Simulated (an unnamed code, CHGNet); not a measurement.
## How well does each level of theory give the elastic constant C11 of fcc Pd?

Reference value: 234 GPa (measured, 0 K, extrapolated to 0 K; zero-point effects included; as tabulated in Malica and Corso (2021), arXiv:2109.00459).

Question: Which of these levels comes closest to the reference?
A) CHGNet 0.3.0 (CHGNet)
B) LDA (unnamed code)
C) r²SCAN (unnamed code)
D) PBE (unnamed code)

Answer: C, r²SCAN (unnamed code)

```csv
level (code),value (GPa),cell (Å³/atom),difference (%)
CHGNet 0.3.0 (CHGNet),171,15.44,-27
LDA (unnamed code),271,14.15,+15.8
PBE (unnamed code),199,15.33,-15.0
r²SCAN (unnamed code),213,14.93,-9.0
```

Of these levels r²SCAN (-9.0 %) comes nearest. Farthest off: CHGNet 0.3.0 (-27 %). Of these only r²SCAN lands within 10 %.

The measured value isn't corrected to a static lattice, so vibrations enter the comparison.  Each level is taken at its own relaxed cell. The unnamed-code runs hold Pd non-magnetic, as the real metal is; left free, r²SCAN can favour a ferromagnetic state, which wasn't tried here. Cutoffs differ between the levels. The unnamed code's density-functional and Hartree–Fock values are scalar-relativistic unless marked +SOC, with PAW data made under PBE.

Machine-learned potentials (CHGNet 0.3.0) are trained on DFT data, which may include these solids.

Differences are worked out from the printed values.
